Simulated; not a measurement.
# PH2+ (singlet): one geometry, many settings at angle H2–P1–H3 = 157.8°

What do other methods and options give for PH2+ (singlet) at this geometry, and how long do they take?

Program: an electronic-structure code, Gaussian basis. Level of theory: the settings change from run to run. These are calculated values, not measurements.

9 further runs of the same task are left out: 7 that didn't finish, 2 set aside as unsound or not needed.

## 1. The system

The geometry derives from a PBE0/def2-TZVP stationary point (not a proven minimum). One angle is set to the value named; bond lengths are kept.

3 atoms, charge 1, spin multiplicity 1.

Atoms are counted from 1 here; the program's logs count them from 0.

Bond lengths: P1–H2 1.429 Å, P1–H3 1.429 Å. Angles: H2–P1–H3 157.8°.

## 2. CISD/6-31G*

Contents of in.yaml:

```yaml
crystal:
  periodic: [false, false, false]
  atoms:
    - {symbol: P, position_ang: [0.000000, -0.016813, 0.000000]}
    - {symbol: H, position_ang: [0.000000, 0.258338, -1.402451]}
    - {symbol: H, position_ang: [0.000000, 0.258335, 1.402451]}
basis:
  gaussian: {orbitals: "6-31G*"}
total_charge: 1
hamiltonian: {pseudopotentials: {relativity: scalar}}
correlation: {active_space: {ras: {orbitals: [8, 0, 15], electrons: 16, max_holes: 2, max_particles: 2}, fixed_orbitals: true}}
accuracy: high
```

Command:

```
> dft run in.yaml --threads 1 --pin off --events-out ev --progress --plain --max-ram 2393MiB
```

Standard output:

```text
Functional definition: HF
  name "HF"
  cite "Fock, Z. Phys. 61, 126 (1930) doi:10.1007/BF01340294"
  parent pbe
  exchange = exact_x
  correlation = 0
378 factors; integrals over basis functions are off by at most 3.4e-9 eV
mean field evaluation 1: about -9309.8751 eV, gradient 8.2e0 eV
mean field evaluation 2: about -9309.8785 eV, gradient 8.2e0 eV
mean field evaluation 4: about -9310.1268 eV, gradient 4.2e-1 eV
mean field evaluation 8: about -9310.1292 eV, gradient 1.3e-2 eV
mean field evaluation 16: about -9309.1747 eV, gradient 3.2e-1 eV
mean field evaluation 32: about -9309.5460 eV, gradient 5.6e0 eV
mean field -9310.12923957 eV, -342.1409389220 hartree, gradient 1.6e-8 eV, S^2 0.000000; 6 other end points of the search recorded, 0 dependent functions left out
reference -9310.12923957 eV, -342.1409389220 hartree; 8, 8 occupied and 15, 15 virtual orbitals, 378 factors
state -9313.35441020 eV, -342.2594617566 hartree
Total energy: -9313.35441020 eV, -342.2594617566 hartree
Relativity: scalar
```

Wall time 1.8 s (1 thread of Intel Xeon at 2.50GHz, shared host).

From the report: 5,841 determinants.

## 3. HF/def2-mTZVP

Contents of in.yaml:

```yaml
crystal:
  periodic: [false, false, false]
  atoms:
    - {symbol: P, position_ang: [0.000000, -0.016813, 0.000000]}
    - {symbol: H, position_ang: [0.000000, 0.258338, -1.402451]}
    - {symbol: H, position_ang: [0.000000, 0.258335, 1.402451]}
basis:
  gaussian: {orbitals: def2-mTZVP}
total_charge: 1
magnetization: {spin_polarized: true, initial_magnetization: 0}
hamiltonian: {xc: hf}
scf: {lower_state_search: light}
output: {forces: true, orbitals: {seedname: orbitals}}
```

Same command.

Standard output, cut to the lines that bear on the results:

```text
Functional definition: HF
  name "HF"
  cite "Fock, Z. Phys. 61, 126 (1930) doi:10.1007/BF01340294"
  parent pbe
[...]
247 factors; integrals over basis functions are off by at most 8.6e-4 eV
[...]
mean field -9292.00623240 eV, -341.4749306925 hartree, gradient 2.9e-7 eV, S^2 0.983635; 5 other end points of the search recorded, 0 dependent functions left out
[...]
reference -9292.00623240 eV, -341.4749306925 hartree; 8, 8 occupied and 20, 20 virtual orbitals, 247 factors
Total energy: -9292.00623240 eV, -341.4749306925 hartree
Atom 0 at     0.000000    -0.016813     0.000000 Å, force    -0.000000    -2.691543    -0.000003 eV/Å
Atom 1 at     0.000000     0.258338    -1.402451 Å, force     0.000000     1.345771     0.811221 eV/Å
Atom 2 at     0.000000     0.258335     1.402451 Å, force     0.000000     1.345772    -0.811218 eV/Å
Dipole moment:     0.000000     0.175040     0.000000 e Å
```

Wall time 0.95 s (1 thread of Intel Xeon at 2.50GHz, shared host).

From the report: ⟨S²⟩ of the determinant 0.984 (pure singlet: 0.00). The determinant is far from a pure spin state, so its energy mixes those of several spin states (harmless only where they are near-degenerate, as at dissociation).

## 4. MP2 on RHF/def2-mTZVP

in.yaml: that of step 3 with these lines changed.

```diff
@@ -9,5 +9,4 @@
 total_charge: 1
-magnetization: {spin_polarized: true, initial_magnetization: 0}
-hamiltonian: {xc: hf}
-scf: {lower_state_search: light}
-output: {forces: true, orbitals: {seedname: orbitals}}
+magnetization: {spin_polarized: false}
+correlation: {method: mp2, electrons: outside_noble_gas}
+output: {forces: true}
```

The command is unchanged.

Standard output, cut to the lines that bear on the results:

```text
Functional definition: HF
  name "HF"
  cite "Fock, Z. Phys. 61, 126 (1930) doi:10.1007/BF01340294"
  parent pbe
[...]
247 factors; integrals over basis functions are off by at most 8.6e-4 eV
[...]
mean field -9290.77277093 eV, -341.4296018199 hartree, gradient 1.0e-6 eV, S^2 0.000000; 6 other end points of the search recorded, 0 dependent functions left out; unrestricted orbitals would lower it
unrestricted determinant -9292.00623240 eV, -341.4749306925 hartree, S^2 0.9836
5 core orbitals not correlated: weight in the atoms' cores, before any rotation towards them, 1.000 or more for the frozen orbitals, at most 0.000 for the correlated occupied ones
reference -9290.77277093 eV, -341.4296018199 hartree; 3, 3 occupied and 20, 20 virtual orbitals, 247 factors
second order -2.37245423 eV of doubles, -0.00000000 eV of singles
[...]
Total energy: -9293.14522516 eV, -341.5167879047 hartree
Atom 0 at     0.000000    -0.016813     0.000000 Å, force    -0.000000    -4.534270    -0.000005 eV/Å
Atom 1 at     0.000000     0.258338    -1.402451 Å, force     0.000000     2.267134     0.489977 eV/Å
Atom 2 at     0.000000     0.258335     1.402451 Å, force     0.000000     2.267135    -0.489972 eV/Å
Dipole moment:    -0.000000     0.314224     0.000000 e Å
```

Wall time 0.64 s (1 thread of Intel Xeon at 2.50GHz, shared host).

## 5. CASSCF(6,6)/cc-pVDZ

Contents of in.yaml:

```yaml
crystal:
  periodic: [false, false, false]
  atoms:
    - {symbol: P, position_ang: [0.000000, -0.016813, 0.000000]}
    - {symbol: H, position_ang: [0.000000, 0.258338, -1.402451]}
    - {symbol: H, position_ang: [0.000000, 0.258335, 1.402451]}
basis:
  gaussian: {orbitals: cc-pVDZ}
total_charge: 1
hamiltonian: {pseudopotentials: {relativity: scalar}}
correlation: {active_space: {window: {electrons: 6, orbitals: 6}, states: [{multiplicity: 1, weights: [0.5, 1]}], root: 0}}
accuracy: high
```

Launched as before.

Standard output, cut to the lines that bear on the results:

```text
Functional definition: HF
  name "HF"
  cite "Fock, Z. Phys. 61, 126 (1930) doi:10.1007/BF01340294"
  parent pbe
[...]
532 factors; integrals over basis functions are off by at most 2.8e-9 eV
[...]
mean field -9310.79622313 eV, -342.1654501157 hartree, gradient 2.2e-8 eV, S^2 0.000000; 6 other end points of the search recorded, 0 dependent functions left out
reference -9310.79622313 eV, -342.1654501157 hartree; 8, 8 occupied and 20, 20 virtual orbitals, 532 factors
state -9312.17703708 eV, -342.2161940926 hartree
state -9311.97539915 eV, -342.2087840350 hartree
an earlier search ended where averaged states of different weights were degenerate, so these states were given the mean of their weights and the orbitals were optimised with it; in the result, neighbours among these states lie up to 2.0e-1 eV apart
Total energy: -9312.17703708 eV, -342.2161940926 hartree
Relativity: scalar
```

It took 4.8 s on 1 thread of Intel Xeon at 2.50GHz, shared host.

From the report: 400 determinants; active occupations (of the averaged states) 1.98, 1.96, 1.38, 0.62, 0.05, 0.02.

## 6. CCSDT/cc-pVDZ

Contents of in.yaml:

```yaml
crystal:
  periodic: [false, false, false]
  atoms:
    - {symbol: P, position_ang: [0.000000, -0.016813, 0.000000]}
    - {symbol: H, position_ang: [0.000000, 0.258338, -1.402451]}
    - {symbol: H, position_ang: [0.000000, 0.258335, 1.402451]}
basis:
  gaussian: {orbitals: cc-pVDZ}
total_charge: 1
magnetization: {spin_polarized: true, initial_magnetization: 0}
hamiltonian: {xc: {name: B3LYP}}
correlation: {method: ccsdt, electrons: outside_noble_gas}
scf: {lower_state_search: off}
```

Launched as before.

Standard output, cut to the lines that bear on the results:

```text
Functional definition: B3LYP
  name "B3LYP"
  cite "Stephens, Devlin, Chabalowski & Frisch, J. Phys. Chem. 98, 11623 (1994) doi:10.1021/j100096a001"
  cite "Becke, Phys. Rev. A 38, 3098 (1988) doi:10.1103/PhysRevA.38.3098"
  cite "Lee, Yang & Parr, Phys. Rev. B 37, 785 (1988) doi:10.1103/PhysRevB.37.785"
  cite "Vosko, Wilk & Nusair, Can. J. Phys. 58, 1200 (1980) doi:10.1139/p80-159"
[...]
486 factors; integrals over basis functions are off by at most 1.9e-7 eV
[...]
mean field -9308.27328126 eV, -342.0727337121 hartree, gradient 8.5e-7 eV, S^2 0.000000; 0 other end points of the search recorded, 0 dependent functions left out
5 core orbitals not correlated: weight in the atoms' cores, before any rotation towards them, 1.000 or more for the frozen orbitals, at most 0.000 for the correlated occupied ones
reference -9290.80262786 eV, -341.4306990416 hartree; 3, 3 occupied and 20, 20 virtual orbitals, 486 factors
second order -2.80287531 eV of doubles, -0.08485592 eV of singles
cycle   1  -3.38789244 eV  change   -5.0e-1 eV  update   6.4e-2
[...]
cycle  17  -3.88478298 eV  change    3.9e-7 eV  update   3.3e-7
Total energy: -9294.68741084 eV, -341.5734621828 hartree
Checks for a lower state left out: stability, starts, cluster_reference, orbital_swaps, neighbouring_geometries, increment
```

It took 2.9 s on 1 thread of Intel Xeon at 2.50GHz, shared host.

From the report: ⟨S²⟩ of the determinant 0.000 (pure singlet: 0.00); correlation -3.8848 eV; T1 0.017; largest double amplitude 0.44. The orbitals are Kohn-Sham ones, so correlation energy and T1 don't compare with those on Hartree-Fock orbitals.

## 7. CCSD(T) on RHF/def2-TZVP

Contents of in.yaml:

```yaml
crystal:
  periodic: [false, false, false]
  atoms:
    - {symbol: P, position_ang: [0.000000, -0.016813, 0.000000]}
    - {symbol: H, position_ang: [0.000000, 0.258338, -1.402451]}
    - {symbol: H, position_ang: [0.000000, 0.258335, 1.402451]}
basis:
  gaussian: {orbitals: def2-TZVP}
total_charge: 1
magnetization: {spin_polarized: false}
correlation: {method: ccsd_t, electrons: all}
scf: {omitted_lower_state_checks: [cluster_reference]}
output: {forces: true}
```

The command is unchanged.

Standard output, cut to the lines that bear on the results:

```text
Functional definition: HF
  name "HF"
  cite "Fock, Z. Phys. 61, 126 (1930) doi:10.1007/BF01340294"
  parent pbe
[...]
312 factors; integrals over basis functions are off by at most 8.2e-4 eV
[...]
mean field -9291.17173768 eV, -341.4442635774 hartree, gradient 3.5e-6 eV, S^2 0.000000; 6 other end points of the search recorded, 0 dependent functions left out; unrestricted orbitals would lower it
reference -9291.17173768 eV, -341.4442635774 hartree; 8, 8 occupied and 41, 41 virtual orbitals, 312 factors
second order -5.99459463 eV of doubles, -0.00000000 eV of singles
cycle   1  -6.54294785 eV  change   -5.5e-1 eV  update   6.4e-2
[...]
cycle  14  -6.87786156 eV  change   -1.0e-6 eV  update   4.2e-7
perturbative correction -0.20566335 eV, -0.0075579887 hartree
[...]
Total energy: -9298.25526259 eV, -341.7045783165 hartree
Atom 0 at     0.000000    -0.016813     0.000000 Å, force    -0.000000    -4.002960    -0.000004 eV/Å
Atom 1 at     0.000000     0.258338    -1.402451 Å, force    -0.000000     2.001479     0.410165 eV/Å
Atom 2 at     0.000000     0.258335     1.402451 Å, force     0.000000     2.001480    -0.410161 eV/Å
Dipole moment:    -0.000000     0.216662     0.000000 e Å
Checks for a lower state left out: cluster_reference
```

It took 5.5 s on 1 thread of Intel Xeon at 2.50GHz, shared host.

From the report: correlation -7.0835 eV; T1 0.009; largest double amplitude 0.21.

## 8. CCSD(T) on UHF/def2-SVP

Contents of in.yaml:

```yaml
crystal:
  periodic: [false, false, false]
  atoms:
    - {symbol: P, position_ang: [0.000000, -0.016813, 0.000000]}
    - {symbol: H, position_ang: [0.000000, 0.258338, -1.402451]}
    - {symbol: H, position_ang: [0.000000, 0.258335, 1.402451]}
basis:
  gaussian: {orbitals: def2-SVP}
total_charge: 1
magnetization: {spin_polarized: true, initial_magnetization: 0}
hamiltonian: {pseudopotentials: {relativity: scalar}}
correlation: {method: ccsd_t, electrons: outside_noble_gas, diis_vectors: 2}
scf: {lower_state_search: off}
output: {forces: true}
```

The command is unchanged.

Standard output, cut to the lines that bear on the results:

```text
Functional definition: HF
  name "HF"
  cite "Fock, Z. Phys. 61, 126 (1930) doi:10.1007/BF01340294"
  parent pbe
[...]
264 factors; integrals over basis functions are off by at most 1.1e-3 eV
[...]
mean field -9309.16207343 eV, -342.1053962220 hartree, gradient 1.2e-6 eV, S^2 0.987280; 1 other end points of the search recorded, 0 dependent functions left out
5 core orbitals not correlated: weight in the atoms' cores, before any rotation towards them, 1.000 or more for the frozen orbitals, at most 0.000 for the correlated occupied ones
reference -9309.16207343 eV, -342.1053962220 hartree; 3, 3 occupied and 20, 20 virtual orbitals, 264 factors
second order -2.31914535 eV of doubles, -0.00000000 eV of singles
cycle   1  -2.80262951 eV  change   -4.8e-1 eV  update   5.7e-2
[...]
cycle   7  -3.20033582 eV  change   -5.5e-9 eV  update   4.8e-8
perturbative correction -0.19966626 eV, -0.0073375998 hartree
[...]
Total energy: -9312.56207552 eV, -342.2303439940 hartree
Relativity: scalar
Atom 0 at     0.000000    -0.016813     0.000000 Å, force    -0.000000    -1.553784    -0.000002 eV/Å
Atom 1 at     0.000000     0.258338    -1.402451 Å, force     0.000000     0.776891     0.471187 eV/Å
Atom 2 at     0.000000     0.258335     1.402451 Å, force     0.000000     0.776892    -0.471185 eV/Å
Dipole moment:     0.000000     0.121514     0.000000 e Å
Checks for a lower state left out: starts, cluster_reference, orbital_swaps, neighbouring_geometries, increment
```

Run time: 2.6 s. Hardware: 1 thread of Intel Xeon at 2.50GHz, shared host.

From the report: ⟨S²⟩ of the determinant 0.987 (pure singlet: 0.00); correlation -3.4000 eV; T1 0.026; largest double amplitude 0.36. The determinant is far from a pure spin state, so its energy mixes those of several spin states (harmless only where they are near-degenerate, as at dissociation).

## 9. CCSDT on RHF/pcseg-2

Contents of in.yaml:

```yaml
crystal:
  periodic: [false, false, false]
  atoms:
    - {symbol: P, position_ang: [0.000000, -0.016813, 0.000000]}
    - {symbol: H, position_ang: [0.000000, 0.258338, -1.402451]}
    - {symbol: H, position_ang: [0.000000, 0.258335, 1.402451]}
basis:
  gaussian: {orbitals: pcseg-2}
total_charge: 1
magnetization: {spin_polarized: false}
correlation: {method: ccsdt, electrons: valence}
scf: {lower_state_search: light}
```

The command is unchanged.

Standard output, cut to the lines that bear on the results:

```text
Functional definition: HF
  name "HF"
  cite "Fock, Z. Phys. 61, 126 (1930) doi:10.1007/BF01340294"
  parent pbe
[...]
733 factors; integrals over basis functions are off by at most 2.0e-7 eV
[...]
mean field -9291.16025466 eV, -341.4438415841 hartree, gradient 2.9e-6 eV, S^2 0.000000; 6 other end points of the search recorded, 0 dependent functions left out; unrestricted orbitals would lower it
[...]
determinant -9291.16025466 eV, -341.4438415841 hartree, with singles and doubles -9295.37923959 eV, -341.5988864206 hartree
determinant -9290.20205804 eV, -341.4086285077 hartree, with singles and doubles -9294.64012580 eV, -341.5717244898 hartree
unrestricted determinant -9292.40983188 eV, -341.4897627000 hartree, S^2 0.9891
5 core orbitals not correlated: weight in the atoms' cores, before any rotation towards them, 1.000 or more for the frozen orbitals, at most 0.000 for the correlated occupied ones
reference -9291.16025466 eV, -341.4438415841 hartree; 3, 3 occupied and 54, 54 virtual orbitals, 733 factors
second order -3.27253413 eV of doubles, -0.00000000 eV of singles
cycle   1  -3.80728374 eV  change   -5.3e-1 eV  update   6.9e-2
[...]
cycle  19  -4.37238214 eV  change    1.9e-7 eV  update   8.3e-8
Total energy: -9295.53263680 eV, -341.6045236642 hartree
```

Run time: 14 s. Hardware: 1 thread of Intel Xeon at 2.50GHz, shared host.

From the report: correlation -4.3724 eV; T1 0.018; largest double amplitude 0.41.

## 10. CCSD on UHF/6-31G

Contents of in.yaml:

```yaml
crystal:
  periodic: [false, false, false]
  atoms:
    - {symbol: P, position_ang: [0.000000, -0.016813, 0.000000]}
    - {symbol: H, position_ang: [0.000000, 0.258338, -1.402451]}
    - {symbol: H, position_ang: [0.000000, 0.258335, 1.402451]}
basis:
  gaussian: {orbitals: 6-31G}
total_charge: 1
magnetization: {spin_polarized: true, initial_magnetization: 0}
correlation: {method: ccsd, electrons: outside_noble_gas}
output: {forces: true}
```

Same command.

Standard output, cut to the lines that bear on the results:

```text
Functional definition: HF
  name "HF"
  cite "Fock, Z. Phys. 61, 126 (1930) doi:10.1007/BF01340294"
  parent pbe
[...]
204 factors; integrals over basis functions are off by at most 2.5e-4 eV
[...]
mean field -9290.66990489 eV, -341.4258215626 hartree, gradient 2.6e-6 eV, S^2 0.980942; 13 other end points of the search recorded, 0 dependent functions left out
determinant -9290.66990489 eV, -341.4258215626 hartree, with singles and doubles -9292.68857315 eV, -341.5000062528 hartree
determinant -9290.64099394 eV, -341.4247591046 hartree, with singles and doubles -9292.78510970 eV, -341.5035539054 hartree
determinant -9290.66990489 eV, -341.4258215626 hartree, with singles and doubles -9292.82676419 eV, -341.5050846798 hartree
determinant -9290.64099394 eV, -341.4247591046 hartree, with singles and doubles -9292.80836246 eV, -341.5044084288 hartree
[...]
5 core orbitals not correlated: weight in the atoms' cores, before any rotation towards them, 1.000 or more for the frozen orbitals, at most 0.000 for the correlated occupied ones
reference -9290.66990489 eV, -341.4258215626 hartree; 3, 3 occupied and 9, 9 virtual orbitals, 204 factors
second order -1.04619590 eV of doubles, -0.00000000 eV of singles
cycle   1  -2.15686072 eV  change   -1.4e-6 eV  update   1.4e-6
[...]
cycle   5  -2.15686650 eV  change    5.1e-8 eV  update   2.3e-8
WARN: the results are in doubt because among natural orbitals full CI differs from the method by +1.423 eV
[...]
Total energy: -9292.82677139 eV, -341.5050849445 hartree
Atom 0 at     0.000000    -0.016813     0.000000 Å, force    -0.000000    -1.022493    -0.000001 eV/Å
Atom 1 at     0.000000     0.258338    -1.402451 Å, force     0.000000     0.511246     0.192267 eV/Å
Atom 2 at     0.000000     0.258335     1.402451 Å, force     0.000000     0.511247    -0.192266 eV/Å
Dipole moment:    -0.000000     0.098059     0.000000 e Å
In doubt: among natural orbitals full CI differs from the method by +1.423 eV
```

Run time: 2.3 s. Hardware: 1 thread of Intel Xeon at 2.50GHz, shared host.

From the report: ⟨S²⟩ of the determinant 0.981 (pure singlet: 0.00); correlation -2.1569 eV; T1 0.048; largest double amplitude 0.79. The determinant is far from a pure spin state, so its energy mixes those of several spin states (harmless only where they are near-degenerate, as at dissociation). Mind the lines of doubt at the end of the log.

## 11. The runs in one table

Where basis and cores are those of an earlier FCI/cc-pVDZ run (-9294.7492 eV), and the state is the same kind, the miss against it is given. † marks a result that the program doubts.

```csv
level,correlated,functions,energy (eV),from FCI (meV),time
CISD/6-31G* (relativity set),all,23,-9313.3544,,1.8 s
HF/def2-mTZVP,,28,-9292.0062,,0.95 s
MP2 on RHF/def2-mTZVP,outside noble gas,28,-9293.1452,,0.64 s
"CASSCF(6,6)/cc-pVDZ (lowest root of an average, relativity set)",,28,-9312.1770,,4.8 s
CCSDT/cc-pVDZ (on B3LYP orbitals),outside noble gas,28,-9294.6874,61.8,2.9 s
CCSD(T) on RHF/def2-TZVP,all,49,-9298.2553,,5.5 s
CCSD(T) on UHF/def2-SVP (relativity set),outside noble gas,28,-9312.5621,,2.6 s
CCSDT on RHF/pcseg-2,valence,62,-9295.5326,,14 s
CCSD on UHF/6-31G †,outside noble gas,17,-9292.8268,,2.3 s
```

## 12. What came out

| quantity | value |
| --- | --- |
| runs | 9 |
| quickest | MP2 on RHF/def2-mTZVP, 0.64 s |
| slowest | CCSDT on RHF/pcseg-2, 14 s |

Total energies in different bases, with other cores or another treatment of relativity can't be set against each other. CCSDT on RHF/pcseg-2 took 21 times as long as MP2 on RHF/def2-mTZVP; the jobs differ in more than the method. Cores frozen from Kohn-Sham orbitals shift the total energy.
